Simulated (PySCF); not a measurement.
# BLYP/cc-pVTZ run of N2O (SMILES N#[N+][O-])

Aim: the vertical ionisation energy of N2O at BLYP/cc-pVTZ, from 2 runs. 

Program for the calculation: PySCF 2.14.0.

1 further run of the same task is left out (set aside as unsound or not needed).

**What was measured.**

NIST CCCBDB quotes, for the gas: dipole moment 0.17 D.

The results are compared with them further down.

**1. Starting point**

The species is N2O (3 atoms), meant as a singlet with charge 0. SMILES: `N#[N+][O-]`. The shape is that of a PBE0-D4/def2-TZVP optimisation.

Bond lengths: N1–N2 1.118 Å, N2–O3 1.174 Å. Angles: N1–N2–O3 180.0°.

**2. The energy at BLYP/cc-pVTZ**

The input, geometry.xyz:

```xyz
3

N     -0.511700     1.001300    -0.167900
N     -0.008400     0.016500    -0.002800
O      0.520100    -1.017800     0.170700
```

The input, job.py:

```python
from pyscf import gto, dft

mol = gto.M(
    atom='geometry.xyz',
    basis='cc-pvtz',
    spin=0,
    charge=0,
    max_memory=1860,
    verbose=4,
)

mf = dft.RKS(mol, xc='blyp')
mf.grids.level = 5
mf.conv_tol = 1e-10
mf.kernel()
if not mf.converged:
    mf = mf.newton().run(mf.mo_coeff, mf.mo_occ)

e_tot = mf.e_tot
print(f'total energy: {e_tot:.8f} hartree')
```

Launch:

```bash
$ OMP_NUM_THREADS=1 python job.py
```

Log:

```text
PySCF version 2.14.0

[INPUT] num. atoms = 3
[INPUT] num. electrons = 22
[INPUT] charge = 0
[INPUT] spin (= nelec alpha-beta = 2S) = 0
[INPUT] symmetry False subgroup None
[INPUT] Mole.unit = angstrom
[INPUT] Symbol           X                Y                Z      unit          X                Y                Z       unit  Magmom
[INPUT]  1 N     -0.511700000000   1.001300000000  -0.167900000000 AA   -0.966972857940   1.892182768527  -0.317285016314 Bohr   0.0
[INPUT]  2 N     -0.008400000000   0.016500000000  -0.002800000000 AA   -0.015873699446   0.031180481055  -0.005291233149 Bohr   0.0
[INPUT]  3 O      0.520100000000  -1.017800000000   0.170700000000 AA    0.982846557386  -1.923363249582   0.322576249463 Bohr   0.0

nuclear repulsion = 61.3478617589491
number of shells = 27
number of NR pGTOs = 126
number of NR cGTOs = 90
basis = cc-pvtz
ecp = {}

[... 57 lines left out ...]
converged SCF energy = -184.726697725024
total energy: -184.72669773 hartree
```

Run time: 3.9 s. Hardware: 1 thread of AMD EPYC 9B45 (Zen 5), shared host; peak memory 0.42 GiB.

**3. The doublet cation**

The input, input.py:

```python
from pyscf import gto, dft

molecule = gto.Mole()
molecule.atom = '''
N     -0.966973     1.892183    -0.317285
N     -0.015874     0.031180    -0.005291
O      0.982847    -1.923363     0.322576
'''
molecule.verbose = 4
molecule.charge = 1
molecule.spin = 1
molecule.basis = 'cc-pvtz'
molecule.max_memory = 1860
molecule.unit = 'bohr'
molecule.build()

mf = dft.UKS(molecule)
mf.xc = 'blyp'
mf.conv_tol = 1e-10
mf.grids.level = 5
mf.kernel()
if not mf.converged:
    mf = mf.newton().run(mf.mo_coeff, mf.mo_occ)

etot = mf.e_tot
print(f'total energy: {etot:.8f} hartree')
```

Launch:

```bash
$ OMP_NUM_THREADS=1 python input.py
```

Log:

```text
PySCF version 2.14.0

[INPUT] num. atoms = 3
[INPUT] num. electrons = 21
[INPUT] charge = 1
[INPUT] spin (= nelec alpha-beta = 2S) = 1
[INPUT] symmetry False subgroup None
[INPUT] Mole.unit = bohr
[INPUT] Symbol           X                Y                Z      unit          X                Y                Z       unit  Magmom
[INPUT]  1 N     -0.511700075175   1.001300122490  -0.167899991367 AA   -0.966973000000   1.892183000000  -0.317285000000 Bohr   0.0
[INPUT]  2 N     -0.008400159046   0.016499745436  -0.002799876623 AA   -0.015874000000   0.031180000000  -0.005291000000 Bohr   0.0
[INPUT]  3 O      0.520100234221  -1.017799867927   0.170699867990 AA    0.982847000000  -1.923363000000   0.322576000000 Bohr   0.0

nuclear repulsion = 61.3478590084686
number of shells = 27
number of NR pGTOs = 126
number of NR cGTOs = 90
basis = cc-pvtz
ecp = {}

[... 35 lines left out ...]
WARN: beta  nocc = 10  HOMO -0.322701719734925 >= LUMO -0.322701715537657
[... 1 line left out ...]
WARN: HOMO -0.322701715537658 >= LUMO -0.322701715537657
[... 50 lines left out ...]
converged SCF energy = -184.258217454508  <S^2> = 0.75760439  2S+1 = 2.00759
total energy: -184.25821745 hartree
```

Run time: 6.3 s. Hardware: 1 thread of AMD EPYC 9B45 (Zen 5), shared host; peak memory 0.43 GiB.

**4. What came out**

At BLYP/cc-pVTZ:

| quantity | value |
| --- | --- |
| singlet N2O: total energy | -184.72670 Eh |
| singlet N2O: dipole moment | 0.17 D |
| singlet N2O: HOMO energy | -8.14 eV |
| singlet N2O: LUMO energy | -1.14 eV |
| singlet N2O: HOMO–LUMO gap | 7.00 eV |
| doublet cation: total energy | -184.25822 Eh |
| doublet cation: HOMO energy (highest over α and β) | -17.87 eV |
| doublet cation: LUMO energy (lowest over α and β) | -17.37 eV |
| doublet cation: ⟨S²⟩ | 0.758 |
| vertical ionisation energy (to the doublet cation) | 12.748 eV |

The vertical ionisation energy comes to 12.75 eV (1230 kJ/mol). The negative HOMO energy of the first species, 8.14 eV, lies 4.61 eV below that difference. Mulliken charges (singlet N2O) run from -0.15 on O3 to +0.28 on N2; they depend strongly on the basis. At BLYP/cc-pVTZ: Experiment gives 0.17 D for the dipole moment (NIST CCCBDB), so the computed value is within 0.01 D.
